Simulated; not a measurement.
# The lithium atom (doublet): density functionals in aug-cc-pVTZ

Aim: run the lithium atom (doublet) with a set of functionals in one basis and compare levels, spin and time.

Computed with an electronic-structure code, Gaussian basis. Level: aug-cc-pVTZ, all electrons in the functionals, frozen cores in the correlation of double hybrids and RPA.

Plan: SPW92, PBE, BLYP, revPBE, r2SCAN, B97M-V, PBE0, B3LYP, r2SCANh, r2SCAN0, BHLYP, CAM-B3LYP, wB97X-V, wB97M-V, HSE06, B2PLYP, PBE-QIDH, RPA-PBE.

6 further runs of the same task are left out: 6 set aside as unsound or not needed.

## 1. The atom

A free atom, in its lowest state of this spin that the program finds.

1 atom, charge 0, spin multiplicity 2.

No dispersion term is added; B97M-V, wB97X-V, wB97M-V hold VV10 nonlocal correlation. B3LYP takes the VWN-RPA correlation. HSE06 is the plane-wave form.

## 2. SPW92 (unrestricted)

in.yaml reads:

```yaml
crystal:
  periodic: [false, false, false]
  atoms:
    - {symbol: Li, position_ang: [0.000000, 0.000000, 0.000000]}
basis:
  gaussian: {orbitals: aug-cc-pVTZ}
magnetization: {spin_polarized: true, initial_magnetization: 1}
hamiltonian: {xc: {name: SPW92}}
```

Command:

```sh
$ dft run in.yaml --threads 1 --pin off --events-out ev --progress --plain --max-ram 2393MiB
```

The log of the run:

```text
Functional definition: SPW92
  name "SPW92"
  cite "Dirac, Proc. Camb. Phil. Soc. 26, 376 (1930) doi:10.1017/S0305004100016108"
  cite "Slater, Phys. Rev. 81, 385 (1951) doi:10.1103/PhysRev.81.385"
  cite "Perdew & Wang, Phys. Rev. B 45, 13244 (1992) doi:10.1103/PhysRevB.45.13244"
  exchange = slater_x
  correlation = pw_c
154 factors; their error is unknown
mean field evaluation 1: about -199.8207 eV, gradient 7.6e-1 eV
mean field evaluation 2: about -199.8218 eV, gradient 1.6e-1 eV
mean field evaluation 4: about -199.8012 eV, gradient 1.0e-1 eV
mean field evaluation 8: about -199.8012 eV, gradient 7.8e-6 eV
mean field -199.80117215 eV, -7.3425576465 hartree, gradient 7.8e-6 eV, S^2 0.750002; 0 other end points of the search recorded, 0 dependent functions left out
reference -199.80120168 eV, -7.3425587318 hartree; 2, 1 occupied and 44, 45 virtual orbitals, 154 factors
Total energy: -199.80120168 eV, -7.3425587318 hartree
```

Run time: 0.24 s. Hardware: 1 thread of Intel Xeon Platinum 8559C, shared host.

From the report: ⟨S²⟩ of the determinant 0.750 (pure doublet: 0.75).

## 3. PBE (unrestricted)

in.yaml: that of step 2 with these lines changed.

```diff
@@ -7,2 +7,3 @@
 magnetization: {spin_polarized: true, initial_magnetization: 1}
-hamiltonian: {xc: {name: SPW92}}
+hamiltonian: {xc: {name: PBE}}
+output: {orbitals: {seedname: orbitals}}
```

Same command.

The log of the run:

```text
Functional definition: PBE
  name "PBE"
  cite "Perdew, Burke & Ernzerhof, Phys. Rev. Lett. 77, 3865 (1996) doi:10.1103/PhysRevLett.77.3865"
  parent pbe
  parameter kappa = 0.804
  parameter beta = 0.06672455060314922
  exchange = pbe_x(kappa = kappa, mu = beta*pi^2/3)
  correlation = pbe_c(beta = beta)
154 factors; their error is unknown
mean field evaluation 1: about -203.0457 eV, gradient 3.1e-1 eV
mean field evaluation 2: about -203.0462 eV, gradient 1.3e-2 eV
mean field evaluation 4: about -203.0239 eV, gradient 2.3e-2 eV
mean field evaluation 8: about -203.0239 eV, gradient 1.1e-5 eV
mean field -203.02393229 eV, -7.4609918969 hartree, gradient 1.1e-5 eV, S^2 0.750000; 0 other end points of the search recorded, 0 dependent functions left out
reference -203.02397467 eV, -7.4609934545 hartree; 2, 1 occupied and 44, 45 virtual orbitals, 154 factors
Total energy: -203.02397467 eV, -7.4609934545 hartree
```

Wall time 0.57 s (1 thread of Intel Xeon Platinum 8559C, shared host).

From the report: ⟨S²⟩ of the determinant 0.750 (pure doublet: 0.75).

## 4. BLYP (unrestricted)

in.yaml: that of step 3 with these lines changed.

```diff
@@ -7,3 +7,2 @@
 magnetization: {spin_polarized: true, initial_magnetization: 1}
-hamiltonian: {xc: {name: PBE}}
-output: {orbitals: {seedname: orbitals}}
+hamiltonian: {xc: {name: BLYP}}
```

The command is unchanged.

The log of the run:

```text
Functional definition: BLYP
  name "BLYP"
  cite "Becke, Phys. Rev. A 38, 3098 (1988) doi:10.1103/PhysRevA.38.3098"
  cite "Lee, Yang & Parr, Phys. Rev. B 37, 785 (1988) doi:10.1103/PhysRevB.37.785"
  parameter beta = 0.0042
  parameter a = 0.04918
  parameter b = 0.132
  parameter c = 0.2533
  parameter d = 0.349
  exchange = b88_x(beta = beta)
  correlation = lyp_c(a = a, b = b, c = c, d = d)
154 factors; their error is unknown
mean field evaluation 1: about -203.5946 eV, gradient 3.2e-1 eV
mean field evaluation 2: about -203.5953 eV, gradient 6.2e-2 eV
mean field evaluation 4: about -203.5729 eV, gradient 6.6e-3 eV
mean field evaluation 8: about -203.5729 eV, gradient 7.8e-5 eV
mean field -203.57289939 eV, -7.4811660661 hartree, gradient 7.8e-5 eV, S^2 0.750004; 0 other end points of the search recorded, 0 dependent functions left out
reference -203.57315302 eV, -7.4811753865 hartree; 2, 1 occupied and 44, 45 virtual orbitals, 154 factors
Total energy: -203.57315302 eV, -7.4811753865 hartree
```

It took 0.78 s on 1 thread of Intel Xeon Platinum 8559C, shared host.

From the report: ⟨S²⟩ of the determinant 0.750 (pure doublet: 0.75).

## 5. revPBE (unrestricted)

in.yaml: that of step 4 with these lines changed.

```diff
@@ -7,2 +7,2 @@
 magnetization: {spin_polarized: true, initial_magnetization: 1}
-hamiltonian: {xc: {name: BLYP}}
+hamiltonian: {xc: {name: revPBE}}
```

The command is unchanged.

The log of the run:

```text
Functional definition: revPBE
  name "revPBE"
  cite "Zhang & Yang, Phys. Rev. Lett. 80, 890 (1998) doi:10.1103/PhysRevLett.80.890"
  cite "Perdew, Burke & Ernzerhof, Phys. Rev. Lett. 77, 3865 (1996) doi:10.1103/PhysRevLett.77.3865"
  parameter kappa = 1.245
  parameter beta = 0.06672455060314922
  exchange = pbe_x(kappa = kappa, mu = beta*pi^2/3)
  correlation = pbe_c(beta = beta)
154 factors; their error is unknown
mean field evaluation 1: about -203.7202 eV, gradient 3.4e-1 eV
mean field evaluation 2: about -203.7211 eV, gradient 3.1e-2 eV
mean field evaluation 4: about -203.6987 eV, gradient 1.6e-2 eV
mean field evaluation 8: about -203.6987 eV, gradient 2.3e-5 eV
mean field -203.69865627 eV, -7.4857875460 hartree, gradient 2.3e-5 eV, S^2 0.750001; 0 other end points of the search recorded, 0 dependent functions left out
reference -203.69871058 eV, -7.4857895418 hartree; 2, 1 occupied and 44, 45 virtual orbitals, 154 factors
Total energy: -203.69871058 eV, -7.4857895418 hartree
```

It took 0.51 s on 1 thread of Intel Xeon Platinum 8559C, shared host.

From the report: ⟨S²⟩ of the determinant 0.750 (pure doublet: 0.75).

## 6. r2SCAN (unrestricted)

in.yaml: that of step 5 with these lines changed.

```diff
@@ -7,2 +7,2 @@
 magnetization: {spin_polarized: true, initial_magnetization: 1}
-hamiltonian: {xc: {name: revPBE}}
+hamiltonian: {xc: {name: r2SCAN}}
```

The command is unchanged.

The log of the run:

```text
Functional definition: r2SCAN
  name "r2SCAN"
  cite "Furness, Kaplan, Ning, Perdew & Sun, J. Phys. Chem. Lett. 11, 8208 (2020) doi:10.1021/acs.jpclett.0c02405"
  cite "Furness, Kaplan, Ning, Perdew & Sun, J. Phys. Chem. Lett. 11, 9248 (2020) doi:10.1021/acs.jpclett.0c03077"
  parent r2scan
  parameter k0 = 0.174
  parameter k1 = 0.065
  parameter a1 = 4.9479
  exchange = r2scan_x(k0 = k0, k1 = k1, a1 = a1)
  correlation = r2scan_c
154 factors; their error is unknown
mean field evaluation 1: about -203.5407 eV, gradient 3.4e-1 eV
mean field evaluation 2: about -203.5422 eV, gradient 4.8e-2 eV
mean field evaluation 4: about -203.5188 eV, gradient 1.0e-2 eV
mean field evaluation 8: about -203.5188 eV, gradient 7.0e-5 eV
mean field -203.51881022 eV, -7.4791783255 hartree, gradient 7.0e-5 eV, S^2 0.750015; 0 other end points of the search recorded, 0 dependent functions left out
reference -203.51883356 eV, -7.4791791834 hartree; 2, 1 occupied and 44, 45 virtual orbitals, 154 factors
Total energy: -203.51883356 eV, -7.4791791834 hartree
```

Run time: 0.9 s. Hardware: 1 thread of Intel Xeon Platinum 8559C, shared host.

From the report: ⟨S²⟩ of the determinant 0.750 (pure doublet: 0.75).

## 7. B97M-V (unrestricted)

in.yaml: that of step 6 with these lines changed.

```diff
@@ -7,2 +7,2 @@
 magnetization: {spin_polarized: true, initial_magnetization: 1}
-hamiltonian: {xc: {name: r2SCAN}}
+hamiltonian: {xc: {name: B97M-V}}
```

Launched as before.

The log of the run, shortened:

```text
Functional definition: B97M-V
  name "B97M-V"
  cite "Mardirossian & Head-Gordon, J. Chem. Phys. 142, 074111 (2015) doi:10.1063/1.4907719"
  cite "Becke, J. Chem. Phys. 107, 8554 (1997) doi:10.1063/1.475007"
  cite "Vydrov & Van Voorhis, J. Chem. Phys. 133, 244103 (2010) doi:10.1063/1.3521275"
  # Of w^i u^j: cxij and so on, Table III.
[...]
  gx(w, u) = cx00 + cx01*u + cx02*u^2 + (cx10 + cx11*u)*w
  gss(w, u) = css00 + css02*u^2 + css10*w + (css32*w^3 + css42*w^4)*u^2
  gos(w, u) = cos00 + cos01*u + cos03*u^3 + cos10*w + cos32*w^3*u^2
[...]
      + integral(e_c_pw_mod_opposite_spin*gos(b97_w_opposite, b97_u_opposite)) + vv10(b, c)
154 factors; their error is unknown
[...]
mean field -204.28859469 eV, -7.5074673829 hartree, gradient 3.8e-5 eV, S^2 0.750074; 0 other end points of the search recorded, 0 dependent functions left out
reference -204.28870383 eV, -7.5074713938 hartree; 2, 1 occupied and 44, 45 virtual orbitals, 154 factors
Total energy: -204.28870383 eV, -7.5074713938 hartree
```

Wall time 1.5 s (1 thread of Intel Xeon Platinum 8559C, shared host).

From the report: ⟨S²⟩ of the determinant 0.750 (pure doublet: 0.75).

## 8. PBE0 (unrestricted)

in.yaml: that of step 7 with these lines changed.

```diff
@@ -7,2 +7,3 @@
 magnetization: {spin_polarized: true, initial_magnetization: 1}
-hamiltonian: {xc: {name: B97M-V}}
+hamiltonian: {xc: {name: PBE0}}
+output: {orbitals: {seedname: orbitals}}
```

Launched as before.

The log of the run:

```text
Functional definition: PBE0
  name "PBE0"
  cite "Adamo & Barone, J. Chem. Phys. 110, 6158 (1999) doi:10.1063/1.478522"
  cite "Perdew, Burke & Ernzerhof, Phys. Rev. Lett. 77, 3865 (1996) doi:10.1103/PhysRevLett.77.3865"
  parent pbe
  parameter a = 0.25
  parameter kappa = 0.804
  parameter beta = 0.06672455060314922
  exchange = (1 - a)*pbe_x(kappa = kappa, mu = beta*pi^2/3) + a*exact_x
  correlation = pbe_c(beta = beta)
154 factors; their error is unknown
mean field evaluation 1: about -203.1896 eV, gradient 3.8e-1 eV
mean field evaluation 2: about -203.1957 eV, gradient 8.8e-2 eV
mean field evaluation 4: about -203.1768 eV, gradient 1.6e-2 eV
mean field evaluation 8: about -203.1768 eV, gradient 3.7e-6 eV
mean field -203.17682560 eV, -7.4666106228 hartree, gradient 4.1e-6 eV, S^2 0.750001; 0 other end points of the search recorded, 0 dependent functions left out
reference -203.17685461 eV, -7.4666116886 hartree; 2, 1 occupied and 44, 45 virtual orbitals, 154 factors
Total energy: -203.17685461 eV, -7.4666116886 hartree
```

Wall time 3 s (1 thread of Intel Xeon Platinum 8559C, shared host).

From the report: ⟨S²⟩ of the determinant 0.750 (pure doublet: 0.75).

## 9. B3LYP (unrestricted)

in.yaml: that of step 8 with these lines changed.

```diff
@@ -7,3 +7,2 @@
 magnetization: {spin_polarized: true, initial_magnetization: 1}
-hamiltonian: {xc: {name: PBE0}}
-output: {orbitals: {seedname: orbitals}}
+hamiltonian: {xc: {name: B3LYP}}
```

Launched as before.

The log of the run:

```text
Functional definition: B3LYP
  name "B3LYP"
  cite "Stephens, Devlin, Chabalowski & Frisch, J. Phys. Chem. 98, 11623 (1994) doi:10.1021/j100096a001"
  cite "Becke, Phys. Rev. A 38, 3098 (1988) doi:10.1103/PhysRevA.38.3098"
  cite "Lee, Yang & Parr, Phys. Rev. B 37, 785 (1988) doi:10.1103/PhysRevB.37.785"
  cite "Vosko, Wilk & Nusair, Can. J. Phys. 58, 1200 (1980) doi:10.1139/p80-159"
  parameter a0 = 0.2
  parameter ax = 0.72
  parameter ac = 0.81
  exchange = (1 - a0 - ax)*slater_x + ax*b88_x + a0*exact_x
  correlation = (1 - ac)*vwn_rpa_c + ac*lyp_c
154 factors; their error is unknown
mean field evaluation 1: about -203.8857 eV, gradient 3.2e-1 eV
mean field evaluation 2: about -203.8888 eV, gradient 5.6e-2 eV
mean field evaluation 4: about -203.8690 eV, gradient 1.6e-2 eV
mean field evaluation 8: about -203.8690 eV, gradient 2.1e-4 eV
mean field -203.86900871 eV, -7.4920478826 hartree, gradient 2.4e-5 eV, S^2 0.750007; 0 other end points of the search recorded, 0 dependent functions left out
reference -203.86919348 eV, -7.4920546728 hartree; 2, 1 occupied and 44, 45 virtual orbitals, 154 factors
Total energy: -203.86919348 eV, -7.4920546728 hartree
```

Run time: 2.3 s. Hardware: 1 thread of Intel Xeon Platinum 8559C, shared host.

From the report: ⟨S²⟩ of the determinant 0.750 (pure doublet: 0.75).

## 10. r2SCANh (unrestricted)

in.yaml: that of step 9 with these lines changed.

```diff
@@ -7,2 +7,2 @@
 magnetization: {spin_polarized: true, initial_magnetization: 1}
-hamiltonian: {xc: {name: B3LYP}}
+hamiltonian: {xc: {name: r2SCANh}}
```

Same command.

The log of the run:

```text
Functional definition: r2SCANh
  name "r2SCANh"
  cite "Bursch, Neugebauer, Ehlert & Grimme, J. Chem. Phys. 156, 134105 (2022) doi:10.1063/5.0086040"
  cite "Furness, Kaplan, Ning, Perdew & Sun, J. Phys. Chem. Lett. 11, 8208 (2020) doi:10.1021/acs.jpclett.0c02405"
  cite "Furness, Kaplan, Ning, Perdew & Sun, J. Phys. Chem. Lett. 11, 9248 (2020) doi:10.1021/acs.jpclett.0c03077"
  parent r2scan
  parameter a = 0.1
  parameter k0 = 0.174
  parameter k1 = 0.065
  parameter a1 = 4.9479
  exchange = (1 - a)*r2scan_x(k0 = k0, k1 = k1, a1 = a1) + a*exact_x
  correlation = r2scan_c
154 factors; their error is unknown
mean field evaluation 1: about -203.5347 eV, gradient 3.7e-1 eV
mean field evaluation 2: about -203.5380 eV, gradient 6.6e-2 eV
mean field evaluation 4: about -203.5160 eV, gradient 1.5e-2 eV
mean field evaluation 8: about -203.5160 eV, gradient 1.5e-4 eV
mean field -203.51601561 eV, -7.4790756255 hartree, gradient 5.7e-6 eV, S^2 0.750015; 0 other end points of the search recorded, 0 dependent functions left out
reference -203.51603734 eV, -7.4790764239 hartree; 2, 1 occupied and 44, 45 virtual orbitals, 154 factors
Total energy: -203.51603734 eV, -7.4790764239 hartree
```

Run time: 0.63 s. Hardware: 1 thread of Intel Xeon Platinum 8559C, shared host.

From the report: ⟨S²⟩ of the determinant 0.750 (pure doublet: 0.75).

## 11. r2SCAN0 (unrestricted)

in.yaml: that of step 10 with these lines changed.

```diff
@@ -7,2 +7,2 @@
 magnetization: {spin_polarized: true, initial_magnetization: 1}
-hamiltonian: {xc: {name: r2SCANh}}
+hamiltonian: {xc: {name: r2SCAN0}}
```

Same command.

The log of the run:

```text
Functional definition: r2SCAN0
  name "r2SCAN0"
  cite "Bursch, Neugebauer, Ehlert & Grimme, J. Chem. Phys. 156, 134105 (2022) doi:10.1063/5.0086040"
  cite "Furness, Kaplan, Ning, Perdew & Sun, J. Phys. Chem. Lett. 11, 8208 (2020) doi:10.1021/acs.jpclett.0c02405"
  cite "Furness, Kaplan, Ning, Perdew & Sun, J. Phys. Chem. Lett. 11, 9248 (2020) doi:10.1021/acs.jpclett.0c03077"
  parent r2scan
  parameter a = 0.25
  parameter k0 = 0.174
  parameter k1 = 0.065
  parameter a1 = 4.9479
  exchange = (1 - a)*r2scan_x(k0 = k0, k1 = k1, a1 = a1) + a*exact_x
  correlation = r2scan_c
154 factors; their error is unknown
mean field evaluation 1: about -203.5250 eV, gradient 4.4e-1 eV
mean field evaluation 2: about -203.5319 eV, gradient 1.1e-1 eV
mean field evaluation 4: about -203.5121 eV, gradient 8.7e-2 eV
mean field evaluation 8: about -203.5121 eV, gradient 2.0e-5 eV
mean field -203.51208416 eV, -7.4789311476 hartree, gradient 2.5e-5 eV, S^2 0.750016; 0 other end points of the search recorded, 0 dependent functions left out
reference -203.51210324 eV, -7.4789318488 hartree; 2, 1 occupied and 44, 45 virtual orbitals, 154 factors
Total energy: -203.51210324 eV, -7.4789318488 hartree
```

It took 1 s on 1 thread of Intel Xeon Platinum 8559C, shared host.

From the report: ⟨S²⟩ of the determinant 0.750 (pure doublet: 0.75).

## 12. BHLYP (unrestricted)

in.yaml: that of step 11 with these lines changed.

```diff
@@ -7,2 +7,2 @@
 magnetization: {spin_polarized: true, initial_magnetization: 1}
-hamiltonian: {xc: {name: r2SCAN0}}
+hamiltonian: {xc: {name: BHLYP}}
```

The command is unchanged.

The log of the run:

```text
Functional definition: BHLYP
  name "BHLYP"
  cite "Becke, J. Chem. Phys. 98, 1372 (1993) doi:10.1063/1.464304"
  cite "Becke, Phys. Rev. A 38, 3098 (1988) doi:10.1103/PhysRevA.38.3098"
  cite "Lee, Yang & Parr, Phys. Rev. B 37, 785 (1988) doi:10.1103/PhysRevB.37.785"
  parameter a = 0.5
  exchange = (1 - a)*b88_x + a*exact_x
  correlation = lyp_c
154 factors; their error is unknown
mean field evaluation 1: about -203.6383 eV, gradient 5.5e-1 eV
mean field evaluation 2: about -203.6512 eV, gradient 1.8e-1 eV
mean field evaluation 4: about -203.6365 eV, gradient 8.7e-2 eV
mean field evaluation 8: about -203.6365 eV, gradient 3.7e-5 eV
mean field -203.63647194 eV, -7.4835023141 hartree, gradient 3.6e-5 eV, S^2 0.750019; 0 other end points of the search recorded, 0 dependent functions left out
reference -203.63659356 eV, -7.4835067834 hartree; 2, 1 occupied and 44, 45 virtual orbitals, 154 factors
Total energy: -203.63659356 eV, -7.4835067834 hartree
```

It took 0.36 s on 1 thread of Intel Xeon Platinum 8559C, shared host.

From the report: ⟨S²⟩ of the determinant 0.750 (pure doublet: 0.75).

## 13. CAM-B3LYP (unrestricted)

in.yaml: that of step 12 with these lines changed.

```diff
@@ -7,2 +7,2 @@
 magnetization: {spin_polarized: true, initial_magnetization: 1}
-hamiltonian: {xc: {name: BHLYP}}
+hamiltonian: {xc: {name: CAM-B3LYP}}
```

Launched as before.

The log of the run, shortened:

```text
Functional definition: CAM-B3LYP
  name "CAM-B3LYP"
  cite "Yanai, Tew & Handy, Chem. Phys. Lett. 393, 51 (2004) doi:10.1016/j.cplett.2004.06.011"
  cite "Iikura, Tsuneda, Yanai & Hirao, J. Chem. Phys. 115, 3540 (2001) doi:10.1063/1.1383587"
  cite "Becke, Phys. Rev. A 38, 3098 (1988) doi:10.1103/PhysRevA.38.3098"
  cite "Lee, Yang & Parr, Phys. Rev. B 37, 785 (1988) doi:10.1103/PhysRevB.37.785"
  cite "Vosko, Wilk & Nusair, Can. J. Phys. 58, 1200 (1980) doi:10.1139/p80-159"
[...]
  # Exact exchange under (alpha + beta erf(omega r))/r, Becke's under what is left of 1/r.
[...]
154 factors; their error is unknown
121 factors; integrals over basis functions are off by at most 1.8e-4 eV
[...]
mean field -203.28135152 eV, -7.4704518793 hartree, gradient 5.2e-5 eV, S^2 0.750008; 0 other end points of the search recorded, 0 dependent functions left out
reference -203.28143788 eV, -7.4704550529 hartree; 2, 1 occupied and 44, 45 virtual orbitals, 154 factors
Total energy: -203.28143788 eV, -7.4704550529 hartree
```

Run time: 0.48 s. Hardware: 1 thread of Intel Xeon Platinum 8559C, shared host.

From the report: ⟨S²⟩ of the determinant 0.750 (pure doublet: 0.75).

## 14. wB97X-V (unrestricted)

in.yaml: that of step 13 with these lines changed.

```diff
@@ -7,2 +7,2 @@
 magnetization: {spin_polarized: true, initial_magnetization: 1}
-hamiltonian: {xc: {name: CAM-B3LYP}}
+hamiltonian: {xc: {name: wB97X-V}}
```

Same command.

The log of the run, shortened:

```text
Functional definition: wB97X-V
  name "wB97X-V"
  cite "Mardirossian & Head-Gordon, Phys. Chem. Chem. Phys. 16, 9904 (2014) doi:10.1039/C3CP54374A"
  cite "Becke, J. Chem. Phys. 107, 8554 (1997) doi:10.1063/1.475007"
  cite "Vydrov & Van Voorhis, J. Chem. Phys. 133, 244103 (2010) doi:10.1063/1.3521275"
[...]
      + integral(e_c_pw_opposite_spin*poly(b97_u_opposite, cos0, cos1)) + vv10(b, c)
154 factors; their error is unknown
104 factors; integrals over basis functions are off by at most 1.4e-4 eV
[...]
mean field -203.49909094 eV, -7.4784536553 hartree, gradient 7.6e-5 eV, S^2 0.750004; 0 other end points of the search recorded, 0 dependent functions left out
reference -203.49909347 eV, -7.4784537483 hartree; 2, 1 occupied and 44, 45 virtual orbitals, 154 factors
Total energy: -203.49909347 eV, -7.4784537483 hartree
```

It took 1.5 s on 1 thread of Intel Xeon Platinum 8559C, shared host.

From the report: ⟨S²⟩ of the determinant 0.750 (pure doublet: 0.75).

## 15. wB97M-V (unrestricted)

in.yaml: that of step 14 with these lines changed.

```diff
@@ -7,2 +7,3 @@
 magnetization: {spin_polarized: true, initial_magnetization: 1}
-hamiltonian: {xc: {name: wB97X-V}}
+hamiltonian: {xc: {name: wB97M-V}}
+output: {orbitals: {seedname: orbitals}}
```

Launched as before.

The log of the run, shortened:

```text
Functional definition: wB97M-V
  name "wB97M-V"
  cite "Mardirossian & Head-Gordon, J. Chem. Phys. 144, 214110 (2016) doi:10.1063/1.4952647"
  cite "Becke, J. Chem. Phys. 107, 8554 (1997) doi:10.1063/1.475007"
  cite "Vydrov & Van Voorhis, J. Chem. Phys. 133, 244103 (2010) doi:10.1063/1.3521275"
  # Of w^i u^j: cxij and so on, Table III.
[...]
  gx(w, u) = 1 - cx + cx01*u + cx10*w
  gss(w, u) = css00 + css04*u^4 + css10*w + css20*w^2 + css43*w^4*u^3
  gos(w, u) = cos00 + cos10*w + (cos20 + cos21*u)*w^2 + (cos60 + cos61*u)*w^6
[...]
      + integral(e_c_pw_mod_opposite_spin*gos(b97_w_opposite, b97_u_opposite)) + vv10(b, c)
154 factors; their error is unknown
104 factors; integrals over basis functions are off by at most 1.4e-4 eV
[...]
mean field -203.31393880 eV, -7.4716494397 hartree, gradient 6.9e-5 eV, S^2 0.750013; 0 other end points of the search recorded, 0 dependent functions left out
reference -203.31398430 eV, -7.4716511120 hartree; 2, 1 occupied and 44, 45 virtual orbitals, 154 factors
Total energy: -203.31398430 eV, -7.4716511120 hartree
```

Run time: 0.94 s. Hardware: 1 thread of Intel Xeon Platinum 8559C, shared host.

From the report: ⟨S²⟩ of the determinant 0.750 (pure doublet: 0.75).

[end of part 1 of 2]
